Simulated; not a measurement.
**CHAl (triplet): one geometry, many settings at scale of all distances = 2.418**

Aim: run CHAl (triplet) at one geometry under a spread of methods and options, and see what each costs and gives.

Computed with an electronic-structure code, Gaussian basis. Level: the settings change from run to run.

17 further runs of the same task are left out: 17 that didn't finish.

**1. The geometry**

The geometry derives from a PBE0/def2-TZVP stationary point (not a proven minimum). All distances are scaled together.

3 atoms, charge 0, spin multiplicity 3.

Atoms are counted from 1 here; the program's logs count them from 0.

No contacts short enough for the rule that draws bonds.

**2. MRCISD+Q(2,6)/6-31G**

The input, in.yaml:

```yaml
crystal:
  periodic: [false, false, false]
  atoms:
    - {symbol: Al, position_ang: [0.000000, 0.000000, 0.254132]}
    - {symbol: C, position_ang: [0.000000, 0.000000, -4.379240]}
    - {symbol: H, position_ang: [0.000000, 0.000000, 4.125108]}
basis:
  gaussian: {orbitals: 6-31G}
magnetization: {spin_polarized: false, initial_magnetization: 2}
hamiltonian: {pseudopotentials: {relativity: scalar}}
correlation: {method: fic_mrcisd_q, electrons: outside_noble_gas, active_space: {window: {electrons: 2, orbitals: 6}}}
scf: {lower_state_search: off}
```

On the command line:

```sh
$ dft run in.yaml --threads 1 --pin off --events-out ev --progress --plain --max-ram 2393MiB
```

Standard output, cut to the lines that bear on the results:

```text
Functional definition: HF
  name "HF"
  cite "Fock, Z. Phys. 61, 126 (1930) doi:10.1007/BF01340294"
  parent pbe
[...]
298 factors; integrals over basis functions are off by at most 2.1e-4 eV
[...]
mean field -7629.28007964 eV, -280.3708716151 hartree, gradient 4.0e-6 eV, S^2 2.000000; 0 other end points of the search recorded, 0 dependent functions left out
reference -7629.28007964 eV, -280.3708716151 hartree; 11, 9 occupied and 13, 15 virtual orbitals, 298 factors
state -7629.37721076 eV, -280.3744411178 hartree
contracted CI cycle   1: correlation 0.00000000 eV, 0.0000000000 hartree, residual 8.45e0 eV
contracted CI cycle   2: correlation -2.72369370 eV, -0.1000938973 hartree, residual 2.76e0 eV
contracted CI cycle   3: correlation -3.08435488 eV, -0.1133479513 hartree, residual 1.41e0 eV
contracted CI cycle   4: correlation -3.16794219 eV, -0.1164197281 hartree, residual 5.99e-1 eV
contracted CI cycle   5: correlation -3.18499973 eV, -0.1170465813 hartree, residual 2.66e-1 eV
contracted CI cycle   6: correlation -3.18748518 eV, -0.1171379197 hartree, residual 1.05e-1 eV
contracted CI cycle   7: correlation -3.18784395 eV, -0.1171511042 hartree, residual 3.72e-2 eV
contracted CI cycle   8: correlation -3.18788527 eV, -0.1171526230 hartree, residual 1.83e-2 eV
contracted CI cycle   9: correlation -3.18789924 eV, -0.1171531361 hartree, residual 7.99e-3 eV
contracted CI cycle  10: correlation -3.18790227 eV, -0.1171532475 hartree, residual 4.11e-3 eV
contracted CI cycle  11: correlation -3.18790328 eV, -0.1171532846 hartree, residual 2.38e-3 eV
contracted CI cycle  12: correlation -3.18790356 eV, -0.1171532951 hartree, residual 1.32e-3 eV
contracted CI cycle  13: correlation -3.18790364 eV, -0.1171532980 hartree, residual 6.77e-4 eV
contracted CI cycle  14: correlation -3.18790366 eV, -0.1171532985 hartree, residual 2.53e-4 eV
state -7629.37721076 eV, -280.3744411178 hartree; corrected -7633.64848763 eV, -280.5314076476 hartree
WARN: 2 active orbitals are nearly empty or full. The corrections depend on them more than the energy does, and are more stable in an active space without them
Total energy: -7633.64848763 eV, -280.5314076476 hartree
Relativity: scalar
Checks for a lower state left out: stability, starts, cluster_reference, orbital_swaps, neighbouring_geometries, increment
```

Run time: 2.8 s. Hardware: 1 thread of Intel Xeon at 2.50GHz, shared host.

From the report: 12 determinants; active occupations 1.00, 1.00, 0.00, 0.00, 0.00, 0.00. The report marks this result as in doubt.

**3. BCCD(T)/cc-pVDZ**

The input, in.yaml:

```yaml
crystal:
  periodic: [false, false, false]
  atoms:
    - {symbol: Al, position_ang: [0.000000, 0.000000, 0.254132]}
    - {symbol: C, position_ang: [0.000000, 0.000000, -4.379240]}
    - {symbol: H, position_ang: [0.000000, 0.000000, 4.125108]}
basis:
  gaussian: {orbitals: cc-pVDZ}
magnetization: {spin_polarized: false, initial_magnetization: 2}
hamiltonian: {xc: {name: B3LYP}, pseudopotentials: {relativity: scalar}}
correlation: {method: bccd_t, electrons: valence}
scf: {lower_state_search: off}
```

Same command.

Standard output, cut to the lines that bear on the results:

```text
Functional definition: B3LYP
  name "B3LYP"
  cite "Stephens, Devlin, Chabalowski & Frisch, J. Phys. Chem. 98, 11623 (1994) doi:10.1021/j100096a001"
  cite "Becke, Phys. Rev. A 38, 3098 (1988) doi:10.1103/PhysRevA.38.3098"
  cite "Lee, Yang & Parr, Phys. Rev. B 37, 785 (1988) doi:10.1103/PhysRevB.37.785"
  cite "Vosko, Wilk & Nusair, Can. J. Phys. 58, 1200 (1980) doi:10.1139/p80-159"
[...]
360 factors; integrals over basis functions are off by at most 3.5e-4 eV
[...]
mean field -7650.24285599 eV, -281.1412394369 hartree, gradient 2.6e-6 eV, S^2 2.000000; 0 other end points of the search recorded, 0 dependent functions left out
6 core orbitals not correlated: weight in the atoms' cores, before any rotation towards them, 1.000 or more for the frozen orbitals, at most 0.000 for the correlated occupied ones
reference -7629.48139241 eV, -280.3782697228 hartree; 5, 3 occupied and 26, 28 virtual orbitals, 360 factors
second order -3.79986198 eV of doubles, -0.52855989 eV of singles
cycle   1  -4.33823168 eV  change    -1.0e0 eV  update   1.3e-1
[...]
cycle  30  -5.68087233 eV  change    9.0e-7 eV  update   2.8e-6
perturbative correction -0.24041864 eV, -0.0088352220 hartree
WARN: these amplitudes may be one of several solutions (largest doubles amplitude 0.56, level shift 4.04 eV)
Total energy: -7635.40268337 eV, -280.5958731521 hartree
Relativity: scalar
Checks for a lower state left out: stability, starts, cluster_reference, orbital_swaps, neighbouring_geometries, increment
```

Run time: 7 s. Hardware: 1 thread of Intel Xeon at 2.50GHz, shared host.

From the report: correlation -5.9213 eV; largest double amplitude 0.56. The report flags that the cluster equations may have other roots.

**4. NEVPT2(2,4)/6-31G**

The input, in.yaml:

```yaml
crystal:
  periodic: [false, false, false]
  atoms:
    - {symbol: Al, position_ang: [0.000000, 0.000000, 0.254132]}
    - {symbol: C, position_ang: [0.000000, 0.000000, -4.379240]}
    - {symbol: H, position_ang: [0.000000, 0.000000, 4.125108]}
basis:
  gaussian: {orbitals: 6-31G}
magnetization: {spin_polarized: false, initial_magnetization: 2}
correlation: {method: sc_nevpt2, electrons: valence, active_space: {window: {electrons: 2, orbitals: 4}}}
scf: {lower_state_search: full}
```

Same command.

Standard output, cut to the lines that bear on the results:

```text
Functional definition: HF
  name "HF"
  cite "Fock, Z. Phys. 61, 126 (1930) doi:10.1007/BF01340294"
  parent pbe
[...]
298 factors; integrals over basis functions are off by at most 2.1e-4 eV
[...]
mean field -7618.09235666 eV, -279.9597303787 hartree, gradient 3.9e-6 eV, S^2 2.000000; 26 other end points of the search recorded, 0 dependent functions left out
reference -7618.09235666 eV, -279.9597303787 hartree; 11, 9 occupied and 13, 15 virtual orbitals, 298 factors
state -7618.18948236 eV, -279.9632996824 hartree
state -7618.18948236 eV, -279.9632996824 hartree; corrected -7620.17909235 eV, -280.0364165008 hartree
state -7617.63796193 eV, -279.9430316803 hartree
state -7617.63796193 eV, -279.9430316803 hartree; corrected -7619.10968049 eV, -279.9971163401 hartree
state -7618.18948236 eV, -279.9632996824 hartree; corrected -7620.17909235 eV, -280.0364165008 hartree
Total energy: -7620.17909235 eV, -280.0364165008 hartree
```

Run time: 12 s. Hardware: 1 thread of Intel Xeon at 2.50GHz, shared host.

From the report: 8 determinants; active occupations 1.00, 1.00, 0.00, 0.00.

**5. BCCD/6-31G**

The input, in.yaml:

```yaml
crystal:
  periodic: [false, false, false]
  atoms:
    - {symbol: Al, position_ang: [0.000000, 0.000000, 0.254132]}
    - {symbol: C, position_ang: [0.000000, 0.000000, -4.379240]}
    - {symbol: H, position_ang: [0.000000, 0.000000, 4.125108]}
basis:
  gaussian: {orbitals: 6-31G, point_charges: [{charge: -1.00, position_ang: [2.789, -0.488, 0.778]}]}
magnetization: {spin_polarized: true, initial_magnetization: 2}
hamiltonian: {xc: {name: r2SCAN}}
correlation: {method: bccd, electrons: outside_noble_gas}
```

Launched as before.

Standard output, cut to the lines that bear on the results:

```text
Functional definition: r2SCAN
  name "r2SCAN"
  cite "Furness, Kaplan, Ning, Perdew & Sun, J. Phys. Chem. Lett. 11, 8208 (2020) doi:10.1021/acs.jpclett.0c02405"
  cite "Furness, Kaplan, Ning, Perdew & Sun, J. Phys. Chem. Lett. 11, 9248 (2020) doi:10.1021/acs.jpclett.0c03077"
  parent r2scan
[...]
298 factors; integrals over basis functions are off by at most 2.1e-4 eV
[...]
mean field -7638.32138159 eV, -280.7031333332 hartree, gradient 6.7e-6 eV, S^2 2.797694; 13 other end points of the search recorded, 0 dependent functions left out
6 core orbitals not correlated: weight in the atoms' cores, before any rotation towards them, 1.000 or more for the frozen orbitals, at most 0.000 for the correlated occupied ones
reference -7620.39837781 eV, -280.0444750928 hartree; 5, 3 occupied and 13, 15 virtual orbitals, 298 factors
second order -1.54671685 eV of doubles, -0.26829816 eV of singles
cycle   1  -1.93023504 eV  change   -6.3e-1 eV  update   8.6e-2
[...]
cycle  49  -2.60179828 eV  change   -7.4e-7 eV  update   2.4e-6
WARN: these amplitudes may be one of several solutions (largest doubles amplitude 0.29, level shift 7.03 eV)
Total energy: -7623.00017608 eV, -280.1400894159 hartree
```

Wall time 25 s (1 thread of Intel Xeon at 2.50GHz, shared host).

From the report: ⟨S²⟩ of the determinant 2.798 (pure triplet: 2.00); correlation -2.6018 eV; largest double amplitude 0.29. The determinant is far from a pure spin state, so its energy mixes those of several spin states (harmless only where they are near-degenerate, as at dissociation). The report flags that the cluster equations may have other roots.

**6. MRCISD+Q(relaxed)(2,8)/6-31G**

The input, in.yaml:

```yaml
crystal:
  periodic: [false, false, false]
  atoms:
    - {symbol: Al, position_ang: [0.000000, 0.000000, 0.254132]}
    - {symbol: C, position_ang: [0.000000, 0.000000, -4.379240]}
    - {symbol: H, position_ang: [0.000000, 0.000000, 4.125108]}
basis:
  gaussian: {orbitals: 6-31G}
magnetization: {spin_polarized: false, initial_magnetization: 2}
correlation: {method: fic_mrcisd_q_relaxed, electrons: all, active_space: {window: {electrons: 2, orbitals: 8}}}
scf: {lower_state_search: off}
```

The command is unchanged.

Standard output, cut to the lines that bear on the results:

```text
Functional definition: HF
  name "HF"
  cite "Fock, Z. Phys. 61, 126 (1930) doi:10.1007/BF01340294"
  parent pbe
[...]
298 factors; integrals over basis functions are off by at most 2.1e-4 eV
[...]
mean field -7618.09235666 eV, -279.9597303787 hartree, gradient 3.9e-6 eV, S^2 2.000000; 0 other end points of the search recorded, 0 dependent functions left out
reference -7618.09235666 eV, -279.9597303787 hartree; 11, 9 occupied and 13, 15 virtual orbitals, 298 factors
state -7618.18948258 eV, -279.9632996904 hartree
contracted CI cycle   1: correlation 0.00000000 eV, 0.0000000000 hartree, residual 1.01e1 eV
contracted CI cycle   2: correlation -2.74319512 eV, -0.1008105614 hartree, residual 4.03e0 eV
contracted CI cycle   3: correlation -3.16546905 eV, -0.1163288420 hartree, residual 1.68e0 eV
contracted CI cycle   4: correlation -3.24905573 eV, -0.1194005959 hartree, residual 7.29e-1 eV
[...]
contracted CI cycle   7: correlation -3.27357413 eV, -0.1203016305 hartree, residual 3.66e-2 eV
contracted CI cycle   8: correlation -3.27361690 eV, -0.1203032020 hartree, residual 1.67e-2 eV
contracted CI cycle   9: correlation -3.27362294 eV, -0.1203034241 hartree, residual 6.60e-3 eV
contracted CI cycle  10: correlation -3.27362429 eV, -0.1203034738 hartree, residual 3.62e-3 eV
contracted CI cycle  11: correlation -3.27362456 eV, -0.1203034838 hartree, residual 1.36e-3 eV
contracted CI cycle  12: correlation -3.27362460 eV, -0.1203034851 hartree, residual 5.12e-4 eV
contracted CI cycle  13: correlation -3.27362460 eV, -0.1203034853 hartree, residual 1.93e-4 eV
state -7618.18948258 eV, -279.9632996904 hartree; corrected -7622.53748993 eV, -280.1230860135 hartree
WARN: 4 active orbitals are nearly empty or full. The corrections depend on them more than the energy does, and are more stable in an active space without them
Total energy: -7622.53748993 eV, -280.1230860135 hartree
Checks for a lower state left out: stability, starts, cluster_reference, orbital_swaps, neighbouring_geometries, increment
```

Wall time 7.5 s (1 thread of Intel Xeon at 2.50GHz, shared host).

From the report: 18 determinants; active occupations 1.00, 1.00, 0.00, 0.00, 0.00, 0.00, 0.00, 0.00. The report marks this result as in doubt.

[end of part 1 of 2]
